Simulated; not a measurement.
**Si2− (doublet): one geometry, many settings**

Aim: run Si2− (doublet) at one geometry under a spread of methods and options, and see what each costs and gives.

Computed with an electronic-structure code, Gaussian basis. Level: the settings change from run to run.

12 further runs of the same task are left out: 6 that didn't finish, 6 set aside as unsound or not needed.

**1. What is computed**

The geometry is a PBE0/def2-TZVPD stationary point (not a proven minimum) of the parent state, kept for this charge and spin.

2 atoms, charge -1, spin multiplicity 2.

Atoms are counted from 1 here; the program's logs count them from 0.

Bond lengths: Si1–Si2 2.398 Å.

Geometry (Å):

```xyz
2
Si2
Si    0.00000    0.00000    0.00000
Si    0.00000    0.00000    2.39780
```

**2. CCSD(T)/6-31G***

in.yaml

```yaml
crystal:
  periodic: [false, false, false]
  atoms:
    - {symbol: Si, position_ang: [0.000000, 0.000000, 0.000000]}
    - {symbol: Si, position_ang: [0.000000, 0.000000, 2.397800]}
basis:
  gaussian: {orbitals: "6-31G*"}
total_charge: -1
magnetization: {spin_polarized: false, initial_magnetization: 1}
hamiltonian: {xc: {name: PBE0}}
correlation: {method: ccsd_t, electrons: outside_noble_gas}
```

Launch:

```console
$ dft run in.yaml --threads 1 --pin off --events-out ev --progress --plain --max-ram 2393MiB
```

The log of the run, shortened:

```text
Functional definition: PBE0
  name "PBE0"
  cite "Adamo & Barone, J. Chem. Phys. 110, 6158 (1999) doi:10.1063/1.478522"
  cite "Perdew, Burke & Ernzerhof, Phys. Rev. Lett. 77, 3865 (1996) doi:10.1103/PhysRevLett.77.3865"
  parent pbe
[...]
330 factors; integrals over basis functions are off by at most 9.8e-4 eV
[...]
mean field -15745.44210744 eV, -578.6343248043 hartree, gradient 7.5e-7 eV, S^2 0.750000; 4 other end points of the search recorded, 0 dependent functions left out
[...]
unrestricted determinant -15721.48204776 eV, -577.7538088520 hartree, S^2 2.2573
10 core orbitals not correlated: weight in the atoms' cores, before any rotation towards them, 1.000 or more for the frozen orbitals, at most 0.000 for the correlated occupied ones
reference -15720.68517298 eV, -577.7245242439 hartree; 5, 4 occupied and 23, 24 virtual orbitals, 330 factors
second order -4.48473849 eV of doubles, -0.13657477 eV of singles
cycle   1  -4.70476384 eV  change   -8.9e-2 eV  update   9.7e-2
[...]
cycle  10  -4.99807249 eV  change   -3.4e-6 eV  update   4.2e-6
perturbative correction -0.32414825 eV, -0.0119122283 hartree
Total energy: -15726.00739371 eV, -577.9201122483 hartree
```

Wall time 2.5 s (1 thread of Arm Neoverse V2, shared host).

From the report: correlation -5.3222 eV; T1 0.010; largest double amplitude 0.18. The orbitals are Kohn-Sham ones, so correlation energy and T1 don't compare with those on Hartree-Fock orbitals.

**3. NEVPT2(3,2)/6-31++G****

in.yaml

```yaml
crystal:
  periodic: [false, false, false]
  atoms:
    - {symbol: Si, position_ang: [0.000000, 0.000000, 0.000000]}
    - {symbol: Si, position_ang: [0.000000, 0.000000, 2.397800]}
basis:
  gaussian: {orbitals: "6-31++G**"}
total_charge: -1
magnetization: {spin_polarized: false, initial_magnetization: 1}
hamiltonian: {pseudopotentials: {relativity: none}}
correlation: {method: sc_nevpt2, electrons: outside_noble_gas, active_space: {window: {electrons: 3, orbitals: 2}}}
```

Same command.

The log of the run, shortened:

```text
Functional definition: HF
  name "HF"
  cite "Fock, Z. Phys. 61, 126 (1930) doi:10.1007/BF01340294"
  parent pbe
[...]
378 factors; integrals over basis functions are off by at most 1.0e-3 eV
[...]
mean field -15721.18714145 eV, -577.7429712449 hartree, gradient 6.9e-7 eV, S^2 0.750000; 12 other end points of the search recorded, 0 dependent functions left out
reference -15721.18714145 eV, -577.7429712449 hartree; 15, 14 occupied and 31, 32 virtual orbitals, 378 factors
state -15721.18714145 eV, -577.7429712449 hartree
state -15721.18714145 eV, -577.7429712449 hartree; corrected -15725.31112904 eV, -577.8945249936 hartree
WARN: 1 active orbitals are nearly empty or full. The corrections depend on them more than the energy does, and are more stable in an active space without them
Total energy: -15725.31112904 eV, -577.8945249936 hartree
```

Wall time 1.5 s (1 thread of Arm Neoverse V2, shared host).

From the report: 1 determinant; active occupations 2.00, 1.00. The report marks this result as in doubt.

**4. CCSD on UHF/6-31G**

in.yaml

```yaml
crystal:
  periodic: [false, false, false]
  atoms:
    - {symbol: Si, position_ang: [0.000000, 0.000000, 0.000000]}
    - {symbol: Si, position_ang: [0.000000, 0.000000, 2.397800]}
basis:
  gaussian: {orbitals: 6-31G}
total_charge: -1
magnetization: {spin_polarized: true, initial_magnetization: 1}
correlation: {method: ccsd, electrons: all}
scf: {omitted_lower_state_checks: [cluster_reference]}
```

The command is unchanged.

The log of the run, shortened:

```text
Functional definition: HF
  name "HF"
  cite "Fock, Z. Phys. 61, 126 (1930) doi:10.1007/BF01340294"
  parent pbe
[...]
280 factors; integrals over basis functions are off by at most 1.7e-4 eV
[...]
mean field -15721.02261817 eV, -577.7369251259 hartree, gradient 3.0e-6 eV, S^2 2.228336; 23 other end points of the search recorded, 0 dependent functions left out
reference -15721.02261817 eV, -577.7369251259 hartree; 15, 14 occupied and 11, 12 virtual orbitals, 280 factors
second order -1.59884548 eV of doubles, -0.00000000 eV of singles
cycle   1  -1.88612288 eV  change   -2.9e-1 eV  update   9.6e-2
[...]
cycle  16  -2.64208183 eV  change   -1.3e-6 eV  update   1.2e-5
WARN: the results are in doubt because among natural orbitals full CI differs from the method by -0.133 eV
Total energy: -15723.66470000 eV, -577.8340198424 hartree
In doubt: among natural orbitals full CI differs from the method by -0.133 eV
Checks for a lower state left out: cluster_reference
```

Wall time 1.6 s (1 thread of Arm Neoverse V2, shared host).

From the report: ⟨S²⟩ of the determinant 2.228 (pure doublet: 0.75); correlation -2.6421 eV; T1 0.075; largest double amplitude 0.24. The determinant is far from a pure spin state, so its energy mixes those of several spin states (harmless only where they are near-degenerate, as at dissociation). Mind the lines of doubt at the end of the log.

**5. MRCISD+Q(7,4)/6-31G***

in.yaml

```yaml
crystal:
  periodic: [false, false, false]
  atoms:
    - {symbol: Si, position_ang: [0.000000, 0.000000, 0.000000]}
    - {symbol: Si, position_ang: [0.000000, 0.000000, 2.397800]}
basis:
  gaussian: {orbitals: "6-31G*"}
total_charge: -1
magnetization: {spin_polarized: false, initial_magnetization: 1}
correlation: {method: fic_mrcisd_q, electrons: valence, active_space: {window: {electrons: 7, orbitals: 4}}}
```

The command is unchanged.

The log of the run, shortened:

```text
Functional definition: HF
  name "HF"
  cite "Fock, Z. Phys. 61, 126 (1930) doi:10.1007/BF01340294"
  parent pbe
[...]
330 factors; integrals over basis functions are off by at most 9.8e-4 eV
[...]
mean field -15720.90805277 eV, -577.7327149252 hartree, gradient 2.2e-6 eV, S^2 0.750000; 11 other end points of the search recorded, 0 dependent functions left out
reference -15720.90805277 eV, -577.7327149252 hartree; 15, 14 occupied and 23, 24 virtual orbitals, 330 factors
state -15720.90805277 eV, -577.7327149252 hartree
contracted CI cycle   1: correlation 0.00000000 eV, 0.0000000000 hartree, residual 1.31e1 eV
contracted CI cycle   2: correlation -4.21437644 eV, -0.1548754774 hartree, residual 2.47e0 eV
contracted CI cycle   3: correlation -4.41870625 eV, -0.1623844598 hartree, residual 7.13e-1 eV
contracted CI cycle   4: correlation -4.43759780 eV, -0.1630787114 hartree, residual 2.72e-1 eV
contracted CI cycle   5: correlation -4.44050114 eV, -0.1631854069 hartree, residual 1.07e-1 eV
contracted CI cycle   6: correlation -4.44089470 eV, -0.1631998702 hartree, residual 4.16e-2 eV
contracted CI cycle   7: correlation -4.44095031 eV, -0.1632019139 hartree, residual 1.37e-2 eV
contracted CI cycle   8: correlation -4.44095682 eV, -0.1632021528 hartree, residual 4.51e-3 eV
contracted CI cycle   9: correlation -4.44095753 eV, -0.1632021789 hartree, residual 1.61e-3 eV
contracted CI cycle  10: correlation -4.44095762 eV, -0.1632021822 hartree, residual 5.75e-4 eV
state -15720.90805277 eV, -577.7327149252 hartree; corrected -15726.01234793 eV, -577.9202943125 hartree
WARN: 3 active orbitals are nearly empty or full. The corrections depend on them more than the energy does, and are more stable in an active space without them
Total energy: -15726.01234793 eV, -577.9202943125 hartree
```

Wall time 1.1 s (1 thread of Arm Neoverse V2, shared host).

From the report: 1 determinant; active occupations 2.00, 2.00, 2.00, 1.00. The report marks this result as in doubt.

**6. BCCD on UHF/aug-cc-pVDZ**

in.yaml

```yaml
crystal:
  periodic: [false, false, false]
  atoms:
    - {symbol: Si, position_ang: [0.000000, 0.000000, 0.000000]}
    - {symbol: Si, position_ang: [0.000000, 0.000000, 2.397800]}
basis:
  gaussian: {orbitals: aug-cc-pVDZ}
total_charge: -1
magnetization: {spin_polarized: true, initial_magnetization: 1}
correlation: {method: bccd, electrons: outside_noble_gas}
accuracy: high
scf: {lower_state_search: light}
output: {forces: true}
```

The command is unchanged.

The log of the run, shortened:

```text
Functional definition: HF
  name "HF"
  cite "Fock, Z. Phys. 61, 126 (1930) doi:10.1007/BF01340294"
  parent pbe
[...]
944 factors; integrals over basis functions are off by at most 3.5e-9 eV
[...]
mean field -15722.65672194 eV, -577.7969773320 hartree, gradient 5.9e-9 eV, S^2 1.410822; 59 other end points of the search recorded, 0 dependent functions left out
determinant -15722.65672194 eV, -577.7969773320 hartree, with singles and doubles -15727.81955392 eV, -577.9867079077 hartree
determinant -15722.64210990 eV, -577.7964403492 hartree, with singles and doubles -15727.52817428 eV, -577.9759999033 hartree
determinant -15722.03131652 eV, -577.7739941067 hartree, with singles and doubles -15727.56805365 eV, -577.9774654430 hartree
determinant -15721.75169045 eV, -577.7637180381 hartree, with singles and doubles -15726.40134646 eV, -577.9345897449 hartree
[...]
determinant -15722.03131652 eV, -577.7739941067 hartree, with singles and doubles -15727.60248265 eV, -577.9787306857 hartree
determinant -15721.69399901 eV, -577.7615979168 hartree, with singles and doubles -15727.60411624 eV, -577.9787907188 hartree
10 core orbitals not correlated: weight in the atoms' cores, before any rotation towards them, 1.000 or more for the frozen orbitals, at most 0.000 for the correlated occupied ones
reference -15722.65672194 eV, -577.7969773320 hartree; 5, 4 occupied and 39, 40 virtual orbitals, 944 factors
second order -4.04977064 eV of doubles, -0.00000000 eV of singles
cycle   1  -5.20108133 eV  change   -1.1e-2 eV  update   7.5e-2
[...]
cycle  36  -5.19940047 eV  change  -1.3e-11 eV  update  5.3e-10
[...]
Total energy: -15727.85612241 eV, -577.9880517750 hartree
Atom 0 at     0.000000     0.000000     0.000000 Å, force    -0.000000    -0.000000     1.982611 eV/Å
Atom 1 at     0.000000     0.000000     2.397800 Å, force     0.000000     0.000000    -1.982611 eV/Å
Dipole moment:    -0.000000    -0.000000    -0.000113 e Å
```

Wall time 67 s (1 thread of Arm Neoverse V2, shared host); peak memory 0.34 GiB.

From the report: ⟨S²⟩ of the determinant 1.411 (pure doublet: 0.75); correlation -5.1994 eV; largest double amplitude 0.09. The determinant is far from a pure spin state, so its energy mixes those of several spin states (harmless only where they are near-degenerate, as at dissociation).

**7. CCSDT(Q) on ROHF/6-31G***

in.yaml

```yaml
crystal:
  periodic: [false, false, false]
  atoms:
    - {symbol: Si, position_ang: [0.000000, 0.000000, 0.000000]}
    - {symbol: Si, position_ang: [0.000000, 0.000000, 2.397800]}
basis:
  gaussian: {orbitals: "6-31G*"}
total_charge: -1
magnetization: {spin_polarized: false, initial_magnetization: 1}
correlation: {method: ccsdt_q, electrons: outside_noble_gas}
accuracy: high
output: {forces: true}
```

The command is unchanged.

The log of the run, shortened:

```text
Functional definition: HF
  name "HF"
  cite "Fock, Z. Phys. 61, 126 (1930) doi:10.1007/BF01340294"
  parent pbe
[...]
638 factors; integrals over basis functions are off by at most 3.2e-9 eV
[...]
mean field -15720.90810576 eV, -577.7327168726 hartree, gradient 1.6e-8 eV, S^2 0.750000; 16 other end points of the search recorded, 0 dependent functions left out
[...]
determinant -15720.90810576 eV, -577.7327168726 hartree, with singles and doubles -15725.78286698 eV, -577.9118610430 hartree
determinant -15720.17078494 eV, -577.7056208320 hartree, with singles and doubles -15725.59807755 eV, -577.9050701567 hartree
determinant -15718.88851101 eV, -577.6584981342 hartree, with singles and doubles -15723.28867564 eV, -577.8202012019 hartree
determinant -15718.22241201 eV, -577.6340194475 hartree, with singles and doubles -15723.52291314 eV, -577.8288092712 hartree
[...]
determinant -15720.85551637 eV, -577.7307842479 hartree, with singles and doubles -15725.77653301 eV, -577.9116282739 hartree
unrestricted determinant -15721.48207001 eV, -577.7538096694 hartree, S^2 2.2573
10 core orbitals not correlated: weight in the atoms' cores, before any rotation towards them, 1.000 or more for the frozen orbitals, at most 0.000 for the correlated occupied ones
reference -15720.90810576 eV, -577.7327168726 hartree; 5, 4 occupied and 23, 24 virtual orbitals, 638 factors
second order -4.22498748 eV of doubles, -0.02238059 eV of singles
cycle   1  -4.57464433 eV  change   -3.3e-1 eV  update   1.1e-1
[...]
cycle  30  -5.20738382 eV  change  -2.6e-10 eV  update  8.6e-10
perturbative correction -0.03940361 eV, -0.0014480559 hartree
[...]
Total energy: -15726.15489319 eV, -577.9255327542 hartree
Atom 0 at     0.000000     0.000000     0.000000 Å, force     0.000000     0.000000     1.883908 eV/Å
Atom 1 at     0.000000     0.000000     2.397800 Å, force    -0.000000    -0.000000    -1.883908 eV/Å
Dipole moment:    -0.000000     0.000000     0.000000 e Å
```

Run time: 73 s. Hardware: 1 thread of Arm Neoverse V2, shared host; peak memory 0.92 GiB.

From the report: correlation -5.2468 eV; T1 0.023; largest double amplitude 0.21.

**8. All runs side by side**

 † marks a result that the program doubts.

| level | correlated | functions | energy (eV) | time |
| --- | --- | --- | --- | --- |
| CCSD(T)/6-31G* (on PBE0 orbitals) | outside noble gas | 38 | -15726.0074 | 2.5 s |
| NEVPT2(3,2)/6-31++G** † | outside noble gas | 46 | -15725.3111 | 1.5 s |
| CCSD on UHF/6-31G † | all | 26 | -15723.6647 | 1.6 s |
| MRCISD+Q(7,4)/6-31G* † | valence | 38 | -15726.0123 | 1.1 s |
| BCCD on UHF/aug-cc-pVDZ | outside noble gas | 54 | -15727.8561 | 67 s |
| CCSDT(Q) on ROHF/6-31G* | outside noble gas | 38 | -15726.1549 | 73 s |

**9. Results**

```
quantity                          value
    runs                              6
quickest  MRCISD+Q(7,4)/6-31G* †, 1.1 s
 slowest  CCSDT(Q) on ROHF/6-31G*, 73 s
```

In words: Total energies in different bases, with other cores or another treatment of relativity can't be set against each other. CCSDT(Q) on ROHF/6-31G* took 70 times as long as MRCISD+Q(7,4)/6-31G* †; the jobs differ in more than the method.
